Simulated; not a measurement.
# NH₃+ (doublet): one geometry, many settings at distance N1–H2 = 0.818 Å

What do other methods and options give for NH₃+ (doublet) at this geometry, and how long do they take?

Program: an electronic-structure code, Gaussian basis. Level of theory: the settings change from run to run. These are calculated values, not measurements.

14 further runs of the same task are left out: 8 that didn't finish, 6 set aside as unsound or not needed.

## 1. The geometry

The geometry derives from a PBE0/def2-TZVP stationary point (not a proven minimum). One bond is set to the value named and the two fragments are kept rigid.

4 atoms, charge 1, spin multiplicity 2.

Atoms are counted from 1 here; the program's logs count them from 0.

Bond lengths: N1–H2 0.818 Å, N1–H3 1.024 Å, N1–H4 1.024 Å. Angles: H2–N1–H3 120.0°, H2–N1–H4 120.0°, H3–N1–H4 120.0°.

As a file:

```
N     0.0122    0.0002    0.0000
H     0.8301    0.0112   -0.0001
H    -0.5117    0.8801   -0.0028
H    -0.4879   -0.8935    0.0028
```

## 2. CCSD on UHF/6-31G

File in.yaml:

```yaml
crystal:
  periodic: [false, false, false]
  atoms:
    - {symbol: N, position_ang: [0.012198, 0.000164, -0.000001]}
    - {symbol: H, position_ang: [0.830124, 0.011151, -0.000057]}
    - {symbol: H, position_ang: [-0.511726, 0.880109, -0.002763]}
    - {symbol: H, position_ang: [-0.487900, -0.893538, 0.002831]}
basis:
  gaussian: {orbitals: 6-31G}
total_charge: 1
magnetization: {spin_polarized: true, initial_magnetization: 1}
correlation: {method: ccsd, electrons: valence}
output: {forces: true}
```

The run is started by

```
$ dft run in.yaml --threads 1 --pin off --events-out ev --progress --plain --max-ram 2393MiB
```

The log of the run, shortened:

```text
Functional definition: HF
  name "HF"
  cite "Fock, Z. Phys. 61, 126 (1930) doi:10.1007/BF01340294"
  parent pbe
[...]
228 factors; integrals over basis functions are off by at most 2.8e-4 eV
[...]
mean field -1518.63737153 eV, -55.8088940344 hartree, gradient 1.5e-6 eV, S^2 0.758091; 0 other end points of the search recorded, 0 dependent functions left out
1 core orbitals not correlated: weight in the atoms' cores, before any rotation towards them, 1.000 or more for the frozen orbitals, at most 0.000 for the correlated occupied ones
reference -1518.63737153 eV, -55.8088940344 hartree; 4, 3 occupied and 10, 11 virtual orbitals, 228 factors
second order -2.20436903 eV of doubles, -0.00000000 eV of singles
cycle   1  -2.49064189 eV  change   -2.9e-1 eV  update   3.3e-2
[...]
cycle   9  -2.62536056 eV  change    4.0e-7 eV  update   1.9e-6
[...]
Total energy: -1521.26273210 eV, -55.9053742556 hartree
Atom 0 at     0.012198     0.000164    -0.000001 Å, force   -18.228716    -0.244870     0.001247 eV/Å
Atom 1 at     0.830124     0.011151    -0.000057 Å, force    18.575676     0.249531    -0.001271 eV/Å
Atom 2 at    -0.511726     0.880109    -0.002763 Å, force    -0.174305     0.059114    -0.000182 eV/Å
Atom 3 at    -0.487900    -0.893538     0.002831 Å, force    -0.172655    -0.063775     0.000206 eV/Å
Dipole moment:    -0.062917    -0.000845     0.000004 e Å
```

It took 0.24 s on 1 thread of Arm Neoverse V1, shared host.

From the report: ⟨S²⟩ of the determinant 0.758 (pure doublet: 0.75); correlation -2.6254 eV; T1 0.006; largest double amplitude 0.04.

## 3. BCCD(T) on UHF/def2-mTZVP

in.yaml, as its differences from that of step 2:

```diff
@@ -8,6 +8,6 @@
 basis:
-  gaussian: {orbitals: 6-31G}
+  gaussian: {orbitals: def2-mTZVP}
 total_charge: 1
 magnetization: {spin_polarized: true, initial_magnetization: 1}
-correlation: {method: ccsd, electrons: valence}
+correlation: {method: bccd_t, electrons: outside_noble_gas}
 output: {forces: true}
```

Same command.

The log of the run, shortened:

```text
Functional definition: HF
  name "HF"
  cite "Fock, Z. Phys. 61, 126 (1930) doi:10.1007/BF01340294"
  parent pbe
[...]
264 factors; integrals over basis functions are off by at most 1.1e-3 eV
[...]
mean field -1519.60855069 eV, -55.8445842103 hartree, gradient 2.9e-6 eV, S^2 0.759603; 0 other end points of the search recorded, 0 dependent functions left out
1 core orbitals not correlated: weight in the atoms' cores, before any rotation towards them, 1.000 or more for the frozen orbitals, at most 0.000 for the correlated occupied ones
reference -1519.60855069 eV, -55.8445842103 hartree; 4, 3 occupied and 23, 24 virtual orbitals, 264 factors
second order -3.64851118 eV of doubles, -0.00000000 eV of singles
cycle   1  -4.02013239 eV  change   -3.7e-1 eV  update   3.3e-2
[...]
cycle   9  -4.14928265 eV  change   -1.8e-6 eV  update   2.7e-6
perturbative correction -0.06142060 eV, -0.0022571655 hartree
[...]
Total energy: -1523.81925395 eV, -55.9993247008 hartree
Atom 0 at     0.012198     0.000164    -0.000001 Å, force   -17.626564    -0.236782     0.001206 eV/Å
Atom 1 at     0.830124     0.011151    -0.000057 Å, force    17.919149     0.240712    -0.001226 eV/Å
Atom 2 at    -0.511726     0.880109    -0.002763 Å, force    -0.147479     0.086380    -0.000269 eV/Å
Atom 3 at    -0.487900    -0.893538     0.002831 Å, force    -0.145106    -0.090310     0.000289 eV/Å
Dipole moment:    -0.061108    -0.000821     0.000004 e Å
```

It took 0.93 s on 1 thread of Arm Neoverse V1, shared host.

From the report: ⟨S²⟩ of the determinant 0.760 (pure doublet: 0.75); correlation -4.2107 eV; largest double amplitude 0.03.

## 4. FCI/6-31G

in.yaml, as its differences from that of step 3:

```diff
@@ -8,6 +8,6 @@
 basis:
-  gaussian: {orbitals: def2-mTZVP}
+  gaussian: {orbitals: 6-31G}
 total_charge: 1
-magnetization: {spin_polarized: true, initial_magnetization: 1}
-correlation: {method: bccd_t, electrons: outside_noble_gas}
-output: {forces: true}
+magnetization: {spin_polarized: false, initial_magnetization: 1}
+correlation: {method: fci, electrons: valence}
+scf: {lower_state_search: off}
```

The command is unchanged.

The log of the run, shortened:

```text
Functional definition: HF
  name "HF"
  cite "Fock, Z. Phys. 61, 126 (1930) doi:10.1007/BF01340294"
  parent pbe
[...]
337 factors; integrals over basis functions are off by at most 2.1e-7 eV
[...]
mean field -1518.55571399 eV, -55.8058931750 hartree, gradient 1.2e-6 eV, S^2 0.750000; 0 other end points of the search recorded, 0 dependent functions left out
1 core orbitals not correlated: weight in the atoms' cores, before any rotation towards them, 1.000 or more for the frozen orbitals, at most 0.000 for the correlated occupied ones
reference -1518.55571399 eV, -55.8058931750 hartree; 4, 3 occupied and 10, 11 virtual orbitals, 337 factors
state -1521.28835247 eV, -55.9063157871 hartree
Total energy: -1521.28835247 eV, -55.9063157871 hartree
Checks for a lower state left out: stability, starts, cluster_reference, orbital_swaps, neighbouring_geometries, increment
```

It took 0.81 s on 1 thread of Arm Neoverse V1, shared host.

From the report: 88,132 determinants, symmetry B1.

## 5. NEVPT2(3,7)/6-31G

in.yaml, as its differences from that of step 4:

```diff
@@ -11,3 +11,2 @@
 magnetization: {spin_polarized: false, initial_magnetization: 1}
-correlation: {method: fci, electrons: valence}
-scf: {lower_state_search: off}
+correlation: {method: sc_nevpt2, electrons: all, active_space: {window: {electrons: 3, orbitals: 7}, states: [{multiplicity: 2, weights: [0.5, 1, 1, 0.5]}]}}
```

The command is unchanged.

The log of the run, shortened:

```text
Functional definition: HF
  name "HF"
  cite "Fock, Z. Phys. 61, 126 (1930) doi:10.1007/BF01340294"
  parent pbe
[...]
337 factors; integrals over basis functions are off by at most 2.1e-7 eV
[...]
mean field -1518.55571399 eV, -55.8058931750 hartree, gradient 1.2e-6 eV, S^2 0.750000; 0 other end points of the search recorded, 0 dependent functions left out
reference -1518.55571399 eV, -55.8058931750 hartree; 5, 4 occupied and 10, 11 virtual orbitals, 337 factors
state -1519.07821021 eV, -55.8250945569 hartree
state -1511.53581743 eV, -55.5479167349 hartree
state -1506.37676917 eV, -55.3583252082 hartree
state -1504.63523368 eV, -55.2943249594 hartree
state -1519.07821021 eV, -55.8250945569 hartree; corrected -1520.93471683 eV, -55.8933199169 hartree
state -1511.53581743 eV, -55.5479167349 hartree; corrected -1513.46124719 eV, -55.6186749733 hartree
state -1506.37676917 eV, -55.3583252082 hartree; corrected -1508.12176071 eV, -55.4224524645 hartree
state -1504.63523368 eV, -55.2943249594 hartree; corrected -1506.32099126 eV, -55.3562754078 hartree
Total energy: -1511.73695398 eV, -55.5553083667 hartree
```

It took 2 s on 1 thread of Arm Neoverse V1, shared host.

From the report: 36 determinants; active occupations (of the averaged states) 1.65, 0.83, 0.33, 0.18, 0.00, 0.00, 0.00.

## 6. CCSD(T) on UHF/6-31++G**

File in.yaml:

```yaml
crystal:
  periodic: [false, false, false]
  atoms:
    - {symbol: N, position_ang: [0.012198, 0.000164, -0.000001]}
    - {symbol: H, position_ang: [0.830124, 0.011151, -0.000057]}
    - {symbol: H, position_ang: [-0.511726, 0.880109, -0.002763]}
    - {symbol: H, position_ang: [-0.487900, -0.893538, 0.002831]}
basis:
  gaussian: {orbitals: "6-31++G**"}
total_charge: 1
magnetization: {spin_polarized: true, initial_magnetization: 1}
correlation: {method: ccsd_t, electrons: all}
output: {forces: true}
```

Launched as before.

The log of the run, shortened:

```text
Functional definition: HF
  name "HF"
  cite "Fock, Z. Phys. 61, 126 (1930) doi:10.1007/BF01340294"
  parent pbe
[...]
343 factors; integrals over basis functions are off by at most 1.6e-3 eV
[...]
mean field -1519.32769091 eV, -55.8342628035 hartree, gradient 3.4e-6 eV, S^2 0.758749; 1 other end points of the search recorded, 0 dependent functions left out
reference -1519.32769091 eV, -55.8342628035 hartree; 5, 4 occupied and 32, 33 virtual orbitals, 343 factors
second order -3.95060958 eV of doubles, -0.00000000 eV of singles
cycle   1  -4.34634327 eV  change   -4.0e-1 eV  update   3.2e-2
[...]
cycle   9  -4.47545966 eV  change    1.1e-7 eV  update   2.1e-6
perturbative correction -0.06183150 eV, -0.0022722656 hartree
[...]
Total energy: -1523.86498206 eV, -56.0010051780 hartree
Atom 0 at     0.012198     0.000164    -0.000001 Å, force   -18.182169    -0.244245     0.001244 eV/Å
Atom 1 at     0.830124     0.011151    -0.000057 Å, force    18.213588     0.244667    -0.001246 eV/Å
Atom 2 at    -0.511726     0.880109    -0.002763 Å, force    -0.014319    -0.103690     0.000327 eV/Å
Atom 3 at    -0.487900    -0.893538     0.002831 Å, force    -0.017099     0.103268    -0.000325 eV/Å
Dipole moment:    -0.066306    -0.000891     0.000005 e Å
```

Run time: 1.4 s. Hardware: 1 thread of Arm Neoverse V1, shared host.

From the report: ⟨S²⟩ of the determinant 0.759 (pure doublet: 0.75); correlation -4.5373 eV; T1 0.005; largest double amplitude 0.03.

## 7. CISD/def2-TZVP

File in.yaml:

```yaml
crystal:
  periodic: [false, false, false]
  atoms:
    - {symbol: N, position_ang: [0.012198, 0.000164, -0.000001]}
    - {symbol: H, position_ang: [0.830124, 0.011151, -0.000057]}
    - {symbol: H, position_ang: [-0.511726, 0.880109, -0.002763]}
    - {symbol: H, position_ang: [-0.487900, -0.893538, 0.002831]}
basis:
  gaussian: {orbitals: def2-TZVP, point_charges: [{charge: -1.00, position_ang: [4.605, -0.209, -0.814]}]}
total_charge: 1
magnetization: {spin_polarized: false, initial_magnetization: 1}
hamiltonian: {pseudopotentials: {relativity: scalar}}
correlation: {active_space: {ras: {orbitals: [3, 1, 44], electrons: 7, max_holes: 2, max_particles: 2}, fixed_orbitals: true}}
output: {forces: true}
```

Launched as before.

The log of the run, shortened:

```text
Functional definition: HF
  name "HF"
  cite "Fock, Z. Phys. 61, 126 (1930) doi:10.1007/BF01340294"
  parent pbe
[...]
346 factors; integrals over basis functions are off by at most 1.4e-3 eV
[...]
mean field -1523.55996905 eV, -55.9897961565 hartree, gradient 2.4e-6 eV, S^2 0.750000; 0 other end points of the search recorded, 0 dependent functions left out
reference -1523.55996905 eV, -55.9897961565 hartree; 5, 4 occupied and 44, 45 virtual orbitals, 346 factors
state -1528.63057557 eV, -56.1761375092 hartree
[...]
Total energy: -1528.63057557 eV, -56.1761375092 hartree
Relativity: scalar
Atom 0 at     0.012198     0.000164    -0.000001 Å, force   -17.340859    -0.230188    -0.008363 eV/Å
Atom 1 at     0.830124     0.011151    -0.000057 Å, force    17.750820     0.213458    -0.071574 eV/Å
Atom 2 at    -0.511726     0.880109    -0.002763 Å, force     0.125948    -0.227380    -0.021198 eV/Å
Atom 3 at    -0.487900    -0.893538     0.002831 Å, force     0.128408     0.213006    -0.024096 eV/Å
Dipole moment:    -0.025575    -0.002728    -0.005061 e Å
```

It took 3.7 s on 1 thread of Arm Neoverse V1, shared host; peak memory 0.32 GiB.

From the report: 47,040 determinants.

## 8. NEVPT2(7,6)/6-31G

File in.yaml:

```yaml
crystal:
  periodic: [false, false, false]
  atoms:
    - {symbol: N, position_ang: [0.012198, 0.000164, -0.000001]}
    - {symbol: H, position_ang: [0.830124, 0.011151, -0.000057]}
    - {symbol: H, position_ang: [-0.511726, 0.880109, -0.002763]}
    - {symbol: H, position_ang: [-0.487900, -0.893538, 0.002831]}
basis:
  gaussian: {orbitals: 6-31G}
total_charge: 1
magnetization: {spin_polarized: false, initial_magnetization: 1}
correlation: {method: sc_nevpt2, electrons: outside_noble_gas, active_space: {window: {electrons: 7, orbitals: 6}}}
```

Same command.

The log of the run:

```text
Functional definition: HF
  name "HF"
  cite "Fock, Z. Phys. 61, 126 (1930) doi:10.1007/BF01340294"
  parent pbe
  exchange = exact_x
  correlation = 0
228 factors; integrals over basis functions are off by at most 2.8e-4 eV
mean field evaluation 1: about -1516.9454 eV, gradient 2.8e1 eV
mean field evaluation 2: about -1516.9458 eV, gradient 2.8e1 eV
mean field evaluation 4: about -1518.5520 eV, gradient 1.2e0 eV
mean field evaluation 8: about -1518.5558 eV, gradient 1.6e-4 eV
mean field -1518.55583493 eV, -55.8058976196 hartree, gradient 1.2e-6 eV, S^2 0.750000; 0 other end points of the search recorded, 0 dependent functions left out
reference -1518.55583493 eV, -55.8058976196 hartree; 5, 4 occupied and 10, 11 virtual orbitals, 228 factors
state -1519.78539466 eV, -55.8510831064 hartree
state -1519.78539466 eV, -55.8510831064 hartree; corrected -1520.97159495 eV, -55.8946751630 hartree
Total energy: -1520.97159495 eV, -55.8946751630 hartree
```

Wall time 0.24 s (1 thread of Arm Neoverse V1, shared host).

From the report: 76 determinants; active occupations 2.00, 1.98, 1.98, 1.00, 0.02, 0.02.

## 9. MP2 on UHF/6-31G

in.yaml, as its differences from that of step 8:

```diff
@@ -10,3 +10,4 @@
 total_charge: 1
-magnetization: {spin_polarized: false, initial_magnetization: 1}
-correlation: {method: sc_nevpt2, electrons: outside_noble_gas, active_space: {window: {electrons: 7, orbitals: 6}}}
+magnetization: {spin_polarized: true, initial_magnetization: 1}
+correlation: {method: mp2, electrons: valence}
+output: {forces: true}
```

The command is unchanged.

The log of the run, shortened:

```text
Functional definition: HF
  name "HF"
  cite "Fock, Z. Phys. 61, 126 (1930) doi:10.1007/BF01340294"
  parent pbe
[...]
228 factors; integrals over basis functions are off by at most 2.8e-4 eV
[...]
mean field -1518.63737153 eV, -55.8088940344 hartree, gradient 1.5e-6 eV, S^2 0.758091; 0 other end points of the search recorded, 0 dependent functions left out
1 core orbitals not correlated: weight in the atoms' cores, before any rotation towards them, 1.000 or more for the frozen orbitals, at most 0.000 for the correlated occupied ones
reference -1518.63737153 eV, -55.8088940344 hartree; 4, 3 occupied and 10, 11 virtual orbitals, 228 factors
second order -2.20436903 eV of doubles, -0.00000000 eV of singles
[...]
Total energy: -1520.84174056 eV, -55.8899031020 hartree
Atom 0 at     0.012198     0.000164    -0.000001 Å, force   -18.300579    -0.245836     0.001252 eV/Å
Atom 1 at     0.830124     0.011151    -0.000057 Å, force    18.468803     0.248096    -0.001264 eV/Å
Atom 2 at    -0.511726     0.880109    -0.002763 Å, force    -0.082942    -0.088220     0.000280 eV/Å
Atom 3 at    -0.487900    -0.893538     0.002831 Å, force    -0.085282     0.085960    -0.000269 eV/Å
Dipole moment:    -0.066854    -0.000898     0.000005 e Å
```

It took 0.12 s on 1 thread of Arm Neoverse V1, shared host.

From the report: ⟨S²⟩ of the determinant 0.758 (pure doublet: 0.75).

## 10. BCCD on UHF/cc-pVDZ

in.yaml, as its differences from that of step 9:

```diff
@@ -8,6 +8,6 @@
 basis:
-  gaussian: {orbitals: 6-31G}
+  gaussian: {orbitals: cc-pVDZ}
 total_charge: 1
 magnetization: {spin_polarized: true, initial_magnetization: 1}
-correlation: {method: mp2, electrons: valence}
+correlation: {method: bccd, electrons: outside_noble_gas, diis_vectors: 1}
 output: {forces: true}
```

Same command.

The log of the run, shortened:

```text
Functional definition: HF
  name "HF"
  cite "Fock, Z. Phys. 61, 126 (1930) doi:10.1007/BF01340294"
  parent pbe
[...]
264 factors; integrals over basis functions are off by at most 1.4e-3 eV
[...]
mean field -1519.25972900 eV, -55.8317652495 hartree, gradient 6.6e-6 eV, S^2 0.758851; 1 other end points of the search recorded, 0 dependent functions left out
1 core orbitals not correlated: weight in the atoms' cores, before any rotation towards them, 1.000 or more for the frozen orbitals, at most 0.000 for the correlated occupied ones
reference -1519.25972900 eV, -55.8317652495 hartree; 4, 3 occupied and 24, 25 virtual orbitals, 264 factors
second order -3.73461492 eV of doubles, -0.00000000 eV of singles
cycle   1  -4.14894708 eV  change   -4.1e-1 eV  update   3.2e-2
[...]
cycle  11  -4.27703800 eV  change    7.2e-7 eV  update   4.6e-6
[...]
Total energy: -1523.53676700 eV, -55.9889434970 hartree
Atom 0 at     0.012198     0.000164    -0.000001 Å, force   -18.447928    -0.247815     0.001262 eV/Å
Atom 1 at     0.830124     0.011151    -0.000057 Å, force    18.879254     0.253609    -0.001292 eV/Å
Atom 2 at    -0.511726     0.880109    -0.002763 Å, force    -0.218786     0.229593    -0.000719 eV/Å
Atom 3 at    -0.487900    -0.893538     0.002831 Å, force    -0.212540    -0.235387     0.000748 eV/Å
Dipole moment:    -0.068846    -0.000925     0.000005 e Å
```

Run time: 0.81 s. Hardware: 1 thread of Arm Neoverse V1, shared host.

From the report: ⟨S²⟩ of the determinant 0.759 (pure doublet: 0.75); correlation -4.2770 eV; largest double amplitude 0.03.

## 11. The runs in one table

Where basis and cores are those of an earlier FCI/6-31G run (-1521.2884 eV), and the state is the same kind, the miss against it is given.

```
                                                 level         correlated  functions  energy (eV)  from FCI (meV)    time
                                     CCSD on UHF/6-31G            valence         15   -1521.2627            25.6  0.24 s
                             BCCD(T) on UHF/def2-mTZVP  outside noble gas         28   -1523.8193                  0.93 s
                                             FCI/6-31G            valence         15   -1521.2884             0.0  0.81 s
            NEVPT2(3,7)/6-31G (mean of several states)                all         15   -1511.7370                     2 s
                              CCSD(T) on UHF/6-31++G**                all         37   -1523.8650                   1.4 s
CISD/def2-TZVP (beside a point charge, relativity set)            valence         49   -1528.6306                   3.7 s
                                     NEVPT2(7,6)/6-31G  outside noble gas         15   -1520.9716           316.8  0.24 s
                                      MP2 on UHF/6-31G            valence         15   -1520.8417           446.6  0.12 s
                                   BCCD on UHF/cc-pVDZ  outside noble gas         29   -1523.5368                  0.81 s
```

## 12. Summary of results

```
quantity                                                          value
    runs                                                              9
quickest                                       MP2 on UHF/6-31G, 0.12 s
 slowest  CISD/def2-TZVP (beside a point charge, relativity set), 3.7 s
```

**Reading.** Total energies in different bases, with other cores or another treatment of relativity can't be set against each other. CISD/def2-TZVP (beside a point charge, relativity set) took 31 times as long as MP2 on UHF/6-31G; the jobs differ in more than the method. Among the correlated runs with a miss given, it spans +0 to +447 meV.
